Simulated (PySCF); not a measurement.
# N₂: core binding energies at several levels of theory, part 2 of 2

PySCF 2.14.0. Atoms count from 0.

### 10 Core-electron binding energies: CAM-B3LYP, X2C

Job settings and geometry (Å):

```
{"job": {"kind": "xps", "xc": "CAM-B3LYP"}, "charge": 0, "multiplicity": 1}
N     -0.496194    -0.221190     0.053236
N      0.513732     0.192396    -0.065356
```

Level: delta-SCF UKS CAM-B3LYP, pcX-2 on the ionised atom, pcseg-1 elsewhere, spin-free X2C.

What it wrote:

```text
ground state, core basis on atom 0 (N), 59 functions
  cycle   1  E = -109.55205378  |g| = 1.46e-01
  cycle   2  E = -109.55490493  |g| = 9.60e-02
  cycle   3  E = -109.55607097  |g| = 5.67e-02
  cycle   4  E = -109.55663417  |g| = 9.01e-03
  cycle   5  E = -109.55664878  |g| = 6.35e-04
  cycle   6  E = -109.55664910  |g| = 6.00e-05
  E(ground) = -109.55664859 Eh
hole in N 1s of atom 0
  cycle   1  E = -93.87487655  |g| = 1.83e+00
  cycle   2  E = -93.32989637  |g| = 1.97e+00
  cycle   3  E = -94.28637626  |g| = 7.83e-01
  cycle   4  E = -94.48252283  |g| = 1.29e-01
  cycle   5  E = -94.48899379  |g| = 1.24e-02
  cycle   6  E = -94.48924777  |g| = 7.04e-03
  cycle   7  E = -94.48945659  |g| = 3.23e-03
  cycle   8  E = -94.48948059  |g| = 1.64e-03
  cycle   9  E = -94.48948093  |g| = 3.75e-04
  E(ion) = -94.48948202 Eh   <S^2> = 0.7846   hole on atom = 1.000   binding energy = 409.998 eV
```

It took 0.44 s on 1 thread of Intel Xeon 6975P-C, shared host.

Binding energies by hole, beside the orbital energy of the ground state; the difference holds orbital relaxation and, for a density functional, its self-interaction error:

| hole | stands for | environment | ΔSCF (eV) | −ε (eV) | ⟨S²⟩ | measured (eV) |
| --- | --- | --- | --- | --- | --- | --- |
| N1s on N0 | N0, N1 | nitrogen bonded to N | 410.00 | 394.5 | 0.785 | 409.98 |

Measured: gas; Zheng, Zhang, Jin, Southworth, Cheng, Phys. Chem. Chem. Phys. 2022, 24, 13587.

Each hole run stands for the others of its class of like atoms.

### 11 X-ray photoelectron lines: SCAN, X2C

Job settings and geometry (Å):

```
{"job": {"kind": "xps", "basis": "pcX-1"}, "charge": 0, "multiplicity": 1}
N     -0.496194    -0.221190     0.053236
N      0.513732     0.192396    -0.065356
```

Method: delta-SCF UKS SCAN, pcX-1 on the ionised atom, pcseg-1 elsewhere, spin-free X2C.

What it wrote:

```text
ground state, core basis on atom 0 (N), 38 functions
  cycle   1  E = -109.51060618  |g| = 7.19e-02
  cycle   2  E = -109.51132529  |g| = 1.47e-02
  cycle   3  E = -109.51130330  |g| = 1.80e-02
  cycle   4  E = -109.51134851  |g| = 1.04e-02
  cycle   5  E = -109.51136877  |g| = 3.81e-04
  cycle   6  E = -109.51136857  |g| = 6.01e-05
  E(ground) = -109.51350429 Eh
hole in N 1s of atom 0
  cycle   1  E = -93.83189840  |g| = 1.81e+00
  cycle   2  E = -92.76289042  |g| = 2.21e+00
  cycle   3  E = -93.71780416  |g| = 1.40e+00
  cycle   4  E = -94.44046590  |g| = 1.21e-01
  cycle   5  E = -94.44526540  |g| = 4.18e-02
  cycle   6  E = -94.44633350  |g| = 9.94e-03
  cycle   7  E = -94.44658788  |g| = 5.59e-03
  cycle   8  E = -94.44669961  |g| = 1.62e-03
  cycle   9  E = -94.44670249  |g| = 5.38e-04
  cycle  10  E = -94.44670240  |g| = 1.47e-04
  E(ion) = -94.44854429 Eh   <S^2> = 0.8247   hole on atom = 1.000   binding energy = 409.938 eV
```

It took 0.27 s on 1 thread of Intel Xeon 6975P-C, shared host.

Binding energies by hole, beside the orbital energy of the ground state; the difference holds orbital relaxation and, for a density functional, its self-interaction error:

| hole | stands for | environment | ΔSCF (eV) | −ε (eV) | ⟨S²⟩ | measured (eV) |
| --- | --- | --- | --- | --- | --- | --- |
| N1s on N0 | N0, N1 | nitrogen bonded to N | 409.94 | 388.5 | 0.825 | 409.98 |

Measured: gas; Zheng, Zhang, Jin, Southworth, Cheng, Phys. Chem. Chem. Phys. 2022, 24, 13587.

Each hole run stands for the others of its class of like atoms.

### 12 Core holes by ΔSCF: SCAN, X2C

Job settings and geometry (Å):

```
{"job": {"kind": "xps", "basis": "cc-pCVTZ"}, "charge": 0, "multiplicity": 1}
N     -0.496194    -0.221190     0.053236
N      0.513732     0.192396    -0.065356
```

With the program's defaults for keys left out, this is: delta-SCF UKS SCAN, cc-pCVTZ on the ionised atom, pcseg-1 elsewhere, spin-free X2C.

What it wrote:

```text
ground state, core basis on atom 0 (N), 57 functions
  cycle   1  E = -109.54545555  |g| = 7.74e-02
  cycle   2  E = -109.54622280  |g| = 7.84e-03
  cycle   3  E = -109.54620615  |g| = 1.22e-02
  cycle   4  E = -109.54622844  |g| = 5.16e-03
  cycle   5  E = -109.54623515  |g| = 2.04e-04
  E(ground) = -109.54869739 Eh
hole in N 1s of atom 0
  cycle   1  E = -93.85964973  |g| = 1.82e+00
  cycle   2  E = -92.77373481  |g| = 2.24e+00
  cycle   3  E = -93.77807421  |g| = 1.38e+00
  cycle   4  E = -94.47353475  |g| = 1.28e-01
  cycle   5  E = -94.47957691  |g| = 3.80e-02
  cycle   6  E = -94.48052112  |g| = 1.03e-02
  cycle   7  E = -94.48077729  |g| = 5.97e-03
  cycle   8  E = -94.48090071  |g| = 1.72e-03
  cycle   9  E = -94.48090611  |g| = 3.46e-04
  E(ion) = -94.48280207 Eh   <S^2> = 0.8263   hole on atom = 1.000   binding energy = 409.964 eV
```

Wall time 0.35 s (1 thread of Intel Xeon 6975P-C, shared host).

The holes in one table. −ε is the ground-state orbital energy:

| hole | stands for | environment | ΔSCF (eV) | −ε (eV) | ⟨S²⟩ | measured (eV) |
| --- | --- | --- | --- | --- | --- | --- |
| N1s on N0 | N0, N1 | nitrogen bonded to N | 409.96 | 388.7 | 0.826 | 409.98 |

Measured: gas; Zheng, Zhang, Jin, Southworth, Cheng, Phys. Chem. Chem. Phys. 2022, 24, 13587.

Each hole run stands for the others of its class of like atoms.

### 13 X-ray photoelectron lines: SCAN, X2C

Job settings and geometry (Å):

```
{"job": {"kind": "xps", "basis": "def2-TZVP"}, "charge": 0, "multiplicity": 1}
N     -0.496194    -0.221190     0.053236
N      0.513732     0.192396    -0.065356
```

With the program's defaults for keys left out, this is: delta-SCF UKS SCAN, def2-TZVP on the ionised atom, pcseg-1 elsewhere, spin-free X2C.

What it wrote:

```text
ground state, core basis on atom 0 (N), 45 functions
  cycle   1  E = -109.54643679  |g| = 6.64e-02
  cycle   2  E = -109.54714753  |g| = 1.61e-02
  cycle   3  E = -109.54689215  |g| = 3.92e-02
  cycle   4  E = -109.54719650  |g| = 2.61e-03
  cycle   5  E = -109.54719805  |g| = 2.15e-04
  E(ground) = -109.55012502 Eh
hole in N 1s of atom 0
  cycle   1  E = -93.85958636  |g| = 1.76e+00
  cycle   2  E = -92.82920269  |g| = 2.05e+00
  cycle   3  E = -93.62505515  |g| = 1.49e+00
  cycle   4  E = -94.45785232  |g| = 1.28e-01
  cycle   5  E = -94.46232847  |g| = 4.63e-02
  cycle   6  E = -94.46350028  |g| = 1.22e-02
  cycle   7  E = -94.46378616  |g| = 5.97e-03
  cycle   8  E = -94.46390171  |g| = 2.82e-03
  cycle   9  E = -94.46390776  |g| = 8.78e-04
  cycle  10  E = -94.46390794  |g| = 2.17e-04
  E(ion) = -94.46609219 Eh   <S^2> = 0.8191   hole on atom = 1.000   binding energy = 410.457 eV
```

Run time: 0.32 s. Hardware: 1 thread of Intel Xeon 6975P-C, shared host.

Binding energies by hole, beside the orbital energy of the ground state; the difference holds orbital relaxation and, for a density functional, its self-interaction error:

| hole | stands for | environment | ΔSCF (eV) | −ε (eV) | ⟨S²⟩ | measured (eV) |
| --- | --- | --- | --- | --- | --- | --- |
| N1s on N0 | N0, N1 | nitrogen bonded to N | 410.46 | 388.7 | 0.819 | 409.98 |

Measured: gas; Zheng, Zhang, Jin, Southworth, Cheng, Phys. Chem. Chem. Phys. 2022, 24, 13587.

Each hole run stands for the others of its class of like atoms.

### 14 X-ray photoelectron lines: SCAN, X2C

Job settings and geometry (Å):

```
{"job": {"kind": "xps", "basis": "unc-def2-TZVP"}, "charge": 0, "multiplicity": 1}
N     -0.496194    -0.221190     0.053236
N      0.513732     0.192396    -0.065356
```

Level: delta-SCF UKS SCAN, unc-def2-TZVP on the ionised atom, pcseg-1 elsewhere, spin-free X2C.

What it wrote:

```text
ground state, core basis on atom 0 (N), 60 functions
  cycle   1  E = -109.55008802  |g| = 7.90e-02
  cycle   2  E = -109.55081973  |g| = 1.90e-02
  cycle   3  E = -109.55042546  |g| = 4.85e-02
  cycle   4  E = -109.55088848  |g| = 2.33e-03
  cycle   5  E = -109.55088877  |g| = 2.25e-04
  E(ground) = -109.55349456 Eh
hole in N 1s of atom 0
  cycle   1  E = -93.86033893  |g| = 1.82e+00
  cycle   2  E = -92.77386283  |g| = 2.25e+00
  cycle   3  E = -93.79396108  |g| = 1.38e+00
  cycle   4  E = -94.47897125  |g| = 1.43e-01
  cycle   5  E = -94.48562569  |g| = 3.96e-02
  cycle   6  E = -94.48661034  |g| = 1.08e-02
  cycle   7  E = -94.48687521  |g| = 6.37e-03
  cycle   8  E = -94.48701076  |g| = 1.99e-03
  cycle   9  E = -94.48701769  |g| = 4.34e-04
  E(ion) = -94.48878120 Eh   <S^2> = 0.8279   hole on atom = 1.000   binding energy = 409.932 eV
```

Wall time 0.35 s (1 thread of Intel Xeon 6975P-C, shared host).

The holes in one table. −ε is the ground-state orbital energy:

| hole | stands for | environment | ΔSCF (eV) | −ε (eV) | ⟨S²⟩ | measured (eV) |
| --- | --- | --- | --- | --- | --- | --- |
| N1s on N0 | N0, N1 | nitrogen bonded to N | 409.93 | 388.8 | 0.828 | 409.98 |

Measured: gas; Zheng, Zhang, Jin, Southworth, Cheng, Phys. Chem. Chem. Phys. 2022, 24, 13587.

Each hole run stands for the others of its class of like atoms.

### 15 Core-electron binding energies: SCAN, non-relativistic

Job settings and geometry (Å):

```
{"job": {"kind": "xps", "x2c": false}, "charge": 0, "multiplicity": 1}
N     -0.496194    -0.221190     0.053236
N      0.513732     0.192396    -0.065356
```

Level: delta-SCF UKS SCAN, pcX-2 on the ionised atom, pcseg-1 elsewhere, non-relativistic.

What it wrote:

```text
ground state, core basis on atom 0 (N), 59 functions
  cycle   1  E = -109.48898284  |g| = 8.84e-02
  cycle   2  E = -109.48976648  |g| = 1.33e-02
  cycle   3  E = -109.48959503  |g| = 3.22e-02
  cycle   4  E = -109.48979873  |g| = 3.41e-03
  cycle   5  E = -109.48980051  |g| = 3.37e-04
  E(ground) = -109.49225524 Eh
hole in N 1s of atom 0
  cycle   1  E = -93.81200328  |g| = 1.82e+00
  cycle   2  E = -92.72809445  |g| = 2.25e+00
  cycle   3  E = -93.74927289  |g| = 1.37e+00
  cycle   4  E = -94.42769334  |g| = 1.35e-01
  cycle   5  E = -94.43432098  |g| = 4.10e-02
  cycle   6  E = -94.43535801  |g| = 1.07e-02
  cycle   7  E = -94.43561794  |g| = 6.14e-03
  cycle   8  E = -94.43574414  |g| = 1.88e-03
  cycle   9  E = -94.43575075  |g| = 4.04e-04
  E(ion) = -94.43752296 Eh   <S^2> = 0.8273   hole on atom = 1.000   binding energy = 409.660 eV
```

It took 0.35 s on 1 thread of Intel Xeon 6975P-C, shared host.

The holes in one table. −ε is the ground-state orbital energy:

| hole | stands for | environment | ΔSCF (eV) | −ε (eV) | ⟨S²⟩ | measured (eV) |
| --- | --- | --- | --- | --- | --- | --- |
| N1s on N0 | N0, N1 | nitrogen bonded to N | 409.66 | 388.5 | 0.827 | 409.98 |

Measured: gas; Zheng, Zhang, Jin, Southworth, Cheng, Phys. Chem. Chem. Phys. 2022, 24, 13587.

Each hole run stands for the others of its class of like atoms.

### 16 Results

What follows sums up all 2 parts.

| quantity | value |
| --- | --- |
| point group | Dinfh |
| rotational constants (main isotopes) | 59.90, 59.90 GHz |
| N1s binding energies, SCAN/pcX-2 | N0 409.87 eV |
| N1s binding energies, r2SCAN/pcX-2 | N0 409.86 eV |
| N1s binding energies, B3LYP/pcX-2 | N0 409.96 eV |
| N1s binding energies, PBE0/pcX-2 | N0 409.35 eV |
| N1s binding energies, PBE/pcX-2 | N0 408.88 eV |
| N1s binding energies, TPSS/pcX-2 | N0 409.70 eV |
| N1s binding energies, CAM-B3LYP/pcX-2 | N0 410.00 eV |
| N1s binding energies, SCAN/pcX-1 | N0 409.94 eV |
| N1s binding energies, SCAN/cc-pCVTZ | N0 409.96 eV |
| N1s binding energies, SCAN/def2-TZVP | N0 410.46 eV |
| N1s binding energies, SCAN/unc-def2-TZVP | N0 409.93 eV |
| N1s binding energies, SCAN/pcX-2, non-relativistic | N0 409.66 eV |

**Reading.** Single values in the summary come from the first run of each kind that ended normally (SCAN/pcX-2), which need not be the best level. The optimisation took 5 steps and gained 0.056 eV; among the close pairs (by a distance rule), N0–N1 changed most, from 1.125 to 1.098 Å. At SCAN/pcX-2 the measured binding energy compared here is missed by -0.11 eV. At r2SCAN/pcX-2 the measured binding energy compared here is missed by -0.12 eV. At PBE/pcX-2 the measured binding energy compared here is missed by -1.10 eV. At SCAN/pcX-1 the measured binding energy compared here is missed by -0.04 eV. At SCAN/cc-pCVTZ the measured binding energy compared here is missed by -0.02 eV. At SCAN/unc-def2-TZVP the measured binding energy compared here is missed by -0.05 eV. At SCAN/pcX-2, non-relativistic the measured binding energy compared here is missed by -0.32 eV.
